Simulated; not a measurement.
Q: PbO$_{2}$ (rutile, P4_2/mnm) is relaxed with the unnamed program at the LDA level (PAW). What lattice parameters of the conventional cell result?

A: a = 4.936 Å, c = 3.389 Å.

Q: Give the free coordinates with the occupied sites.

A: In one choice of origin and axes:

```json
[
 {"atom": "Pb", "site": "2a", "symmetry": "m.mm", "x": "0.0000", "y": "0.0000", "z": "0.0000"},
 {"atom": "O", "site": "4f", "symmetry": "m.2m", "x": "0.3074", "y": "0.3074", "z": "0.0000"}
]
```

Q: Is it a metal or does it have a gap at this level?

A: No gap at this level.

Measured, for comparison: a (Å) 4.958 [room temperature; as given in Zenji Hiroi, Progress in Solid State Chemistry (2015), arXiv:1503.02262] against 4.936; c (Å) 3.388 [room temperature; as given in Zenji Hiroi, Progress in Solid State Chemistry (2015), arXiv:1503.02262] against 3.389. The calculation is for a static lattice.

The cell keeps a stress of up to 0.2 GPa. The LDA relaxation kept the symmetry of its start; of distortions, only those at the zone centre were tested, and some modes there are weakly imaginary. A small band overlap can be real or an error of a semilocal functional. Scalar-relativistic: spin–orbit coupling is off unless named, which matters more the heavier the elements.

Potentials: the later of the program's two PAW sets.
